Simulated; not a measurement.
# SiH₃O (doublet): PBE, r2SCAN, PBE0, B3LYP, wB97M-V over vertical spin and charge gaps and displaced geometries, cc-pVDZ, part 2 of 3

Gaussian basis; cc-pVDZ, all electrons in the functionals. The steps go on from the part before.

### Step 14. PBE0, charge 0, doublet

in.yaml reads:

```yaml
crystal:
  periodic: [false, false, false]
  atoms:
    - {symbol: Si, position_ang: [-0.086624, -0.032276, 0.579137]}
    - {symbol: O, position_ang: [0.088491, 0.099651, -1.058633]}
    - {symbol: H, position_ang: [0.642493, -1.228094, 1.108382]}
    - {symbol: H, position_ang: [0.485976, 1.218586, 1.144898]}
    - {symbol: H, position_ang: [-0.119403, -0.672933, -1.586426]}
basis:
  gaussian: {orbitals: cc-pVDZ}
magnetization: {spin_polarized: true, initial_magnetization: 1}
hamiltonian: {xc: {name: PBE0}}
output: {forces: true, orbitals: {seedname: orbitals}}
```

On the command line:

```bash
> dft run in.yaml --threads 1 --pin off --events-out ev --progress --plain --max-ram 2393MiB
```

The program printed:

```text
Functional definition: PBE0
  name "PBE0"
  cite "Adamo & Barone, J. Chem. Phys. 110, 6158 (1999) doi:10.1063/1.478522"
  cite "Perdew, Burke & Ernzerhof, Phys. Rev. Lett. 77, 3865 (1996) doi:10.1103/PhysRevLett.77.3865"
  parent pbe
  parameter a = 0.25
  parameter kappa = 0.804
  parameter beta = 0.06672455060314922
  exchange = (1 - a)*pbe_x(kappa = kappa, mu = beta*pi^2/3) + a*exact_x
  correlation = pbe_c(beta = beta)
440 factors; integrals over basis functions are off by at most 1.1e-3 eV
mean field evaluation 1: about -9963.6524 eV, gradient 3.1e1 eV
mean field evaluation 2: about -9955.1102 eV, gradient 5.6e1 eV
mean field evaluation 4: about -9967.0647 eV, gradient 6.5e-1 eV
mean field evaluation 8: about -9967.1605 eV, gradient 4.4e-2 eV
mean field evaluation 16: about -9967.1606 eV, gradient 3.8e-5 eV
mean field -9967.16056669 eV, -366.2863948418 hartree, gradient 3.8e-5 eV, S^2 0.751748; 0 other end points of the search recorded, 0 dependent functions left out
the calculation of the forces begins
reference -9967.16058871 eV, -366.2863956509 hartree; 13, 12 occupied and 34, 35 virtual orbitals, 440 factors
Total energy: -9967.16058871 eV, -366.2863956509 hartree
Atom 0 at    -0.086624    -0.032276     0.579137 Å, force    -0.332726    -0.152313     0.977830 eV/Å
Atom 1 at     0.088491     0.099651    -1.058633 Å, force     0.194638     0.360549    -1.061388 eV/Å
Atom 2 at     0.642493    -1.228094     1.108382 Å, force     0.116826    -0.191632     0.115076 eV/Å
Atom 3 at     0.485976     1.218586     1.144898 Å, force     0.090906     0.198793     0.076368 eV/Å
Atom 4 at    -0.119403    -0.672933    -1.586426 Å, force    -0.069645    -0.215397    -0.107886 eV/Å
Dipole moment:    -0.083448    -0.260317    -0.082688 e Å
```

Wall time 1.8 s (1 thread of Arm Neoverse V1, shared host).

From the report: ⟨S²⟩ of the determinant 0.752 (pure doublet: 0.75).

### Step 15. PBE0, charge 0, quartet

Changes to in.yaml since step 14:

```diff
@@ -10,4 +10,4 @@
   gaussian: {orbitals: cc-pVDZ}
-magnetization: {spin_polarized: true, initial_magnetization: 1}
+magnetization: {spin_polarized: true, initial_magnetization: 3}
 hamiltonian: {xc: {name: PBE0}}
-output: {forces: true, orbitals: {seedname: orbitals}}
+output: {orbitals: {seedname: orbitals}}
```

Launched as before.

The program printed, shortened:

```text
Functional definition: PBE0
  name "PBE0"
  cite "Adamo & Barone, J. Chem. Phys. 110, 6158 (1999) doi:10.1063/1.478522"
  cite "Perdew, Burke & Ernzerhof, Phys. Rev. Lett. 77, 3865 (1996) doi:10.1103/PhysRevLett.77.3865"
  parent pbe
[...]
440 factors; integrals over basis functions are off by at most 1.1e-3 eV
[...]
mean field -9959.84173947 eV, -366.0174329025 hartree, gradient 3.6e-5 eV, S^2 3.757740; 4 other end points of the search recorded, 0 dependent functions left out
reference -9959.84176355 eV, -366.0174337874 hartree; 14, 11 occupied and 33, 36 virtual orbitals, 440 factors
Total energy: -9959.84176355 eV, -366.0174337874 hartree
```

Run time: 2.9 s. Hardware: 1 thread of Arm Neoverse V1, shared host.

From the report: ⟨S²⟩ of the determinant 3.758 (pure quartet: 3.75).

From charge 0, doublet: +706.2 kJ/mol.

### Step 16. PBE0, charge 1, singlet

Changes to in.yaml since step 15:

```diff
@@ -10,4 +10,4 @@
   gaussian: {orbitals: cc-pVDZ}
-magnetization: {spin_polarized: true, initial_magnetization: 3}
+total_charge: 1
 hamiltonian: {xc: {name: PBE0}}
-output: {orbitals: {seedname: orbitals}}
+output: {forces: true, orbitals: {seedname: orbitals}}
```

Launched as before.

The program printed, shortened:

```text
Functional definition: PBE0
  name "PBE0"
  cite "Adamo & Barone, J. Chem. Phys. 110, 6158 (1999) doi:10.1063/1.478522"
  cite "Perdew, Burke & Ernzerhof, Phys. Rev. Lett. 77, 3865 (1996) doi:10.1103/PhysRevLett.77.3865"
  parent pbe
[...]
440 factors; integrals over basis functions are off by at most 1.1e-3 eV
[...]
Atom 1 at     0.088491     0.099651    -1.058633 Å, force    -1.112795     0.378254     1.474291 eV/Å
Atom 2 at     0.642493    -1.228094     1.108382 Å, force    -1.114703    -0.573477     0.232055 eV/Å
Atom 3 at     0.485976     1.218586     1.144898 Å, force    -1.013630     0.402187     0.252249 eV/Å
Atom 4 at    -0.119403    -0.672933    -1.586426 Å, force     0.028780    -0.653709    -0.761180 eV/Å
Dipole moment:    -0.300297    -0.335311     0.416655 e Å
```

Wall time 0.97 s (1 thread of Arm Neoverse V1, shared host).

From charge 0, doublet: +799.6 kJ/mol.

### Step 17. PBE0, charge 1, triplet

Changes to in.yaml since step 16:

```diff
@@ -11,3 +11,4 @@
 total_charge: 1
+magnetization: {spin_polarized: true, initial_magnetization: 2}
 hamiltonian: {xc: {name: PBE0}}
-output: {forces: true, orbitals: {seedname: orbitals}}
+output: {orbitals: {seedname: orbitals}}
```

Same command.

The program printed, shortened:

```text
Functional definition: PBE0
  name "PBE0"
  cite "Adamo & Barone, J. Chem. Phys. 110, 6158 (1999) doi:10.1063/1.478522"
  cite "Perdew, Burke & Ernzerhof, Phys. Rev. Lett. 77, 3865 (1996) doi:10.1103/PhysRevLett.77.3865"
  parent pbe
[...]
440 factors; integrals over basis functions are off by at most 1.1e-3 eV
[...]
mean field -9955.61700874 eV, -365.8621769117 hartree, gradient 3.3e-5 eV, S^2 2.011222; 2 other end points of the search recorded, 0 dependent functions left out
reference -9955.61702926 eV, -365.8621776658 hartree; 13, 11 occupied and 34, 36 virtual orbitals, 440 factors
Total energy: -9955.61702926 eV, -365.8621776658 hartree
```

Run time: 2.2 s. Hardware: 1 thread of Arm Neoverse V1, shared host.

From the report: ⟨S²⟩ of the determinant 2.011 (pure triplet: 2.00).

From charge 0, doublet: +1113.8 kJ/mol.

### Step 18. PBE0, displaced geometry v1

in.yaml reads:

```yaml
crystal:
  periodic: [false, false, false]
  atoms:
    - {symbol: Si, position_ang: [-0.084061, -0.027223, 0.586202]}
    - {symbol: O, position_ang: [0.090220, 0.088562, -1.062721]}
    - {symbol: H, position_ang: [0.692186, -1.179873, 1.061681]}
    - {symbol: H, position_ang: [0.432893, 1.203992, 1.127999]}
    - {symbol: H, position_ang: [-0.214871, -0.671347, -1.654814]}
basis:
  gaussian: {orbitals: cc-pVDZ}
magnetization: {spin_polarized: true, initial_magnetization: 1}
hamiltonian: {xc: {name: PBE0}}
output: {orbitals: {seedname: orbitals}}
```

The command is unchanged.

The program printed, shortened:

```text
Functional definition: PBE0
  name "PBE0"
  cite "Adamo & Barone, J. Chem. Phys. 110, 6158 (1999) doi:10.1063/1.478522"
  cite "Perdew, Burke & Ernzerhof, Phys. Rev. Lett. 77, 3865 (1996) doi:10.1103/PhysRevLett.77.3865"
  parent pbe
[...]
440 factors; integrals over basis functions are off by at most 9.8e-4 eV
[...]
mean field -9967.05544109 eV, -366.2825315471 hartree, gradient 4.8e-5 eV, S^2 0.751765; 0 other end points of the search recorded, 0 dependent functions left out
reference -9967.05546319 eV, -366.2825323594 hartree; 13, 12 occupied and 34, 35 virtual orbitals, 440 factors
Total energy: -9967.05546319 eV, -366.2825323594 hartree
```

It took 1.5 s on 1 thread of Arm Neoverse V1, shared host.

From the report: ⟨S²⟩ of the determinant 0.752 (pure doublet: 0.75).

From charge 0, doublet: +10.1 kJ/mol.

### Step 19. PBE0, displaced geometry v2

in.yaml reads:

```yaml
crystal:
  periodic: [false, false, false]
  atoms:
    - {symbol: Si, position_ang: [-0.026315, -0.030802, 0.576402]}
    - {symbol: O, position_ang: [-0.016074, 0.109499, -1.049774]}
    - {symbol: H, position_ang: [0.614548, -1.250670, 1.109061]}
    - {symbol: H, position_ang: [0.541140, 1.140740, 1.163791]}
    - {symbol: H, position_ang: [-0.167298, -0.769912, -1.670417]}
basis:
  gaussian: {orbitals: cc-pVDZ}
magnetization: {spin_polarized: true, initial_magnetization: 1}
hamiltonian: {xc: {name: PBE0}}
output: {orbitals: {seedname: orbitals}}
```

Launched as before.

The program printed, shortened:

```text
Functional definition: PBE0
  name "PBE0"
  cite "Adamo & Barone, J. Chem. Phys. 110, 6158 (1999) doi:10.1063/1.478522"
  cite "Perdew, Burke & Ernzerhof, Phys. Rev. Lett. 77, 3865 (1996) doi:10.1103/PhysRevLett.77.3865"
  parent pbe
[...]
440 factors; integrals over basis functions are off by at most 1.3e-3 eV
[...]
mean field -9966.72138038 eV, -366.2702550426 hartree, gradient 6.5e-5 eV, S^2 0.751842; 0 other end points of the search recorded, 0 dependent functions left out
reference -9966.72140272 eV, -366.2702558636 hartree; 13, 12 occupied and 34, 35 virtual orbitals, 440 factors
Total energy: -9966.72140272 eV, -366.2702558636 hartree
```

Wall time 1.5 s (1 thread of Arm Neoverse V1, shared host).

From the report: ⟨S²⟩ of the determinant 0.752 (pure doublet: 0.75).

From charge 0, doublet: +42.4 kJ/mol.

### Step 20. B3LYP, charge 0, doublet

in.yaml reads:

```yaml
crystal:
  periodic: [false, false, false]
  atoms:
    - {symbol: Si, position_ang: [-0.086624, -0.032276, 0.579137]}
    - {symbol: O, position_ang: [0.088491, 0.099651, -1.058633]}
    - {symbol: H, position_ang: [0.642493, -1.228094, 1.108382]}
    - {symbol: H, position_ang: [0.485976, 1.218586, 1.144898]}
    - {symbol: H, position_ang: [-0.119403, -0.672933, -1.586426]}
basis:
  gaussian: {orbitals: cc-pVDZ}
magnetization: {spin_polarized: true, initial_magnetization: 1}
hamiltonian: {xc: {name: B3LYP}}
```

Same command.

The program printed, shortened:

```text
Functional definition: B3LYP
  name "B3LYP"
  cite "Stephens, Devlin, Chabalowski & Frisch, J. Phys. Chem. 98, 11623 (1994) doi:10.1021/j100096a001"
  cite "Becke, Phys. Rev. A 38, 3098 (1988) doi:10.1103/PhysRevA.38.3098"
  cite "Lee, Yang & Parr, Phys. Rev. B 37, 785 (1988) doi:10.1103/PhysRevB.37.785"
  cite "Vosko, Wilk & Nusair, Can. J. Phys. 58, 1200 (1980) doi:10.1139/p80-159"
[...]
440 factors; integrals over basis functions are off by at most 1.1e-3 eV
[...]
mean field -9973.31054457 eV, -366.5124023602 hartree, gradient 1.3e-5 eV, S^2 0.751466; 0 other end points of the search recorded, 0 dependent functions left out
reference -9973.31074106 eV, -366.5124095813 hartree; 13, 12 occupied and 34, 35 virtual orbitals, 440 factors
Total energy: -9973.31074106 eV, -366.5124095813 hartree
```

Wall time 1.5 s (1 thread of Arm Neoverse V1, shared host).

From the report: ⟨S²⟩ of the determinant 0.751 (pure doublet: 0.75).

### Step 21. B3LYP, charge 0, quartet

Changes to in.yaml since step 20:

```diff
@@ -10,3 +10,3 @@
   gaussian: {orbitals: cc-pVDZ}
-magnetization: {spin_polarized: true, initial_magnetization: 1}
+magnetization: {spin_polarized: true, initial_magnetization: 3}
 hamiltonian: {xc: {name: B3LYP}}
```

The command is unchanged.

The program printed, shortened:

```text
Functional definition: B3LYP
  name "B3LYP"
  cite "Stephens, Devlin, Chabalowski & Frisch, J. Phys. Chem. 98, 11623 (1994) doi:10.1021/j100096a001"
  cite "Becke, Phys. Rev. A 38, 3098 (1988) doi:10.1103/PhysRevA.38.3098"
  cite "Lee, Yang & Parr, Phys. Rev. B 37, 785 (1988) doi:10.1103/PhysRevB.37.785"
  cite "Vosko, Wilk & Nusair, Can. J. Phys. 58, 1200 (1980) doi:10.1139/p80-159"
[...]
440 factors; integrals over basis functions are off by at most 1.1e-3 eV
[...]
mean field -9965.95406689 eV, -366.2420567919 hartree, gradient 3.1e-5 eV, S^2 3.757198; 4 other end points of the search recorded, 0 dependent functions left out
reference -9965.95427120 eV, -366.2420643002 hartree; 14, 11 occupied and 33, 36 virtual orbitals, 440 factors
Total energy: -9965.95427120 eV, -366.2420643002 hartree
```

It took 2.7 s on 1 thread of Arm Neoverse V1, shared host.

From the report: ⟨S²⟩ of the determinant 3.757 (pure quartet: 3.75).

From charge 0, doublet: +709.8 kJ/mol.

### Step 22. B3LYP, charge 1, singlet

Changes to in.yaml since step 21:

```diff
@@ -10,3 +10,3 @@
   gaussian: {orbitals: cc-pVDZ}
-magnetization: {spin_polarized: true, initial_magnetization: 3}
+total_charge: 1
 hamiltonian: {xc: {name: B3LYP}}
```

Same command.

The program printed, shortened:

```text
Functional definition: B3LYP
  name "B3LYP"
  cite "Stephens, Devlin, Chabalowski & Frisch, J. Phys. Chem. 98, 11623 (1994) doi:10.1021/j100096a001"
  cite "Becke, Phys. Rev. A 38, 3098 (1988) doi:10.1103/PhysRevA.38.3098"
  cite "Lee, Yang & Parr, Phys. Rev. B 37, 785 (1988) doi:10.1103/PhysRevB.37.785"
  cite "Vosko, Wilk & Nusair, Can. J. Phys. 58, 1200 (1980) doi:10.1139/p80-159"
[...]
440 factors; integrals over basis functions are off by at most 1.1e-3 eV
[...]
mean field -9965.08270048 eV, -366.2100346668 hartree, gradient 1.4e-5 eV, S^2 0.000000; 0 other end points of the search recorded, 0 dependent functions left out
reference -9965.08288188 eV, -366.2100413332 hartree; 12, 12 occupied and 35, 35 virtual orbitals, 440 factors
Total energy: -9965.08288188 eV, -366.2100413332 hartree
```

Wall time 0.78 s (1 thread of Arm Neoverse V1, shared host).

From charge 0, doublet: +793.9 kJ/mol.

### Step 23. B3LYP, charge 1, triplet

Changes to in.yaml since step 22:

```diff
@@ -11,2 +11,3 @@
 total_charge: 1
+magnetization: {spin_polarized: true, initial_magnetization: 2}
 hamiltonian: {xc: {name: B3LYP}}
```

Launched as before.

The program printed, shortened:

```text
Functional definition: B3LYP
  name "B3LYP"
  cite "Stephens, Devlin, Chabalowski & Frisch, J. Phys. Chem. 98, 11623 (1994) doi:10.1021/j100096a001"
  cite "Becke, Phys. Rev. A 38, 3098 (1988) doi:10.1103/PhysRevA.38.3098"
  cite "Lee, Yang & Parr, Phys. Rev. B 37, 785 (1988) doi:10.1103/PhysRevB.37.785"
  cite "Vosko, Wilk & Nusair, Can. J. Phys. 58, 1200 (1980) doi:10.1139/p80-159"
[...]
440 factors; integrals over basis functions are off by at most 1.1e-3 eV
[...]
mean field -9961.78814284 eV, -366.0889619068 hartree, gradient 3.8e-5 eV, S^2 2.010074; 2 other end points of the search recorded, 0 dependent functions left out
reference -9961.78832069 eV, -366.0889684426 hartree; 13, 11 occupied and 34, 36 virtual orbitals, 440 factors
Total energy: -9961.78832069 eV, -366.0889684426 hartree
```

Wall time 2.1 s (1 thread of Arm Neoverse V1, shared host).

From the report: ⟨S²⟩ of the determinant 2.010 (pure triplet: 2.00).

From charge 0, doublet: +1111.7 kJ/mol.

### Step 24. B3LYP, displaced geometry v1

in.yaml reads:

```yaml
crystal:
  periodic: [false, false, false]
  atoms:
    - {symbol: Si, position_ang: [-0.084061, -0.027223, 0.586202]}
    - {symbol: O, position_ang: [0.090220, 0.088562, -1.062721]}
    - {symbol: H, position_ang: [0.692186, -1.179873, 1.061681]}
    - {symbol: H, position_ang: [0.432893, 1.203992, 1.127999]}
    - {symbol: H, position_ang: [-0.214871, -0.671347, -1.654814]}
basis:
  gaussian: {orbitals: cc-pVDZ}
magnetization: {spin_polarized: true, initial_magnetization: 1}
hamiltonian: {xc: {name: B3LYP}}
```

Same command.

The program printed, shortened:

```text
Functional definition: B3LYP
  name "B3LYP"
  cite "Stephens, Devlin, Chabalowski & Frisch, J. Phys. Chem. 98, 11623 (1994) doi:10.1021/j100096a001"
  cite "Becke, Phys. Rev. A 38, 3098 (1988) doi:10.1103/PhysRevA.38.3098"
  cite "Lee, Yang & Parr, Phys. Rev. B 37, 785 (1988) doi:10.1103/PhysRevB.37.785"
  cite "Vosko, Wilk & Nusair, Can. J. Phys. 58, 1200 (1980) doi:10.1139/p80-159"
[...]
440 factors; integrals over basis functions are off by at most 9.8e-4 eV
[...]
mean field -9973.21921029 eV, -366.5090458872 hartree, gradient 1.4e-5 eV, S^2 0.751475; 0 other end points of the search recorded, 0 dependent functions left out
reference -9973.21940865 eV, -366.5090531771 hartree; 13, 12 occupied and 34, 35 virtual orbitals, 440 factors
Total energy: -9973.21940865 eV, -366.5090531771 hartree
```

It took 1.5 s on 1 thread of Arm Neoverse V1, shared host.

From the report: ⟨S²⟩ of the determinant 0.751 (pure doublet: 0.75).

From charge 0, doublet: +8.8 kJ/mol.

### Step 25. B3LYP, displaced geometry v2

in.yaml reads:

```yaml
crystal:
  periodic: [false, false, false]
  atoms:
    - {symbol: Si, position_ang: [-0.026315, -0.030802, 0.576402]}
    - {symbol: O, position_ang: [-0.016074, 0.109499, -1.049774]}
    - {symbol: H, position_ang: [0.614548, -1.250670, 1.109061]}
    - {symbol: H, position_ang: [0.541140, 1.140740, 1.163791]}
    - {symbol: H, position_ang: [-0.167298, -0.769912, -1.670417]}
basis:
  gaussian: {orbitals: cc-pVDZ}
magnetization: {spin_polarized: true, initial_magnetization: 1}
hamiltonian: {xc: {name: B3LYP}}
```

Launched as before.

The program printed, shortened:

```text
Functional definition: B3LYP
  name "B3LYP"
  cite "Stephens, Devlin, Chabalowski & Frisch, J. Phys. Chem. 98, 11623 (1994) doi:10.1021/j100096a001"
  cite "Becke, Phys. Rev. A 38, 3098 (1988) doi:10.1103/PhysRevA.38.3098"
  cite "Lee, Yang & Parr, Phys. Rev. B 37, 785 (1988) doi:10.1103/PhysRevB.37.785"
  cite "Vosko, Wilk & Nusair, Can. J. Phys. 58, 1200 (1980) doi:10.1139/p80-159"
[...]
440 factors; integrals over basis functions are off by at most 1.3e-3 eV
[...]
mean field -9972.89484580 eV, -366.4971257122 hartree, gradient 6.8e-5 eV, S^2 0.751492; 0 other end points of the search recorded, 0 dependent functions left out
reference -9972.89504574 eV, -366.4971330599 hartree; 13, 12 occupied and 34, 35 virtual orbitals, 440 factors
Total energy: -9972.89504574 eV, -366.4971330599 hartree
```

Wall time 1.6 s (1 thread of Arm Neoverse V1, shared host).

From the report: ⟨S²⟩ of the determinant 0.751 (pure doublet: 0.75).

From charge 0, doublet: +40.1 kJ/mol.

(Part 2 of 3 ends here.)
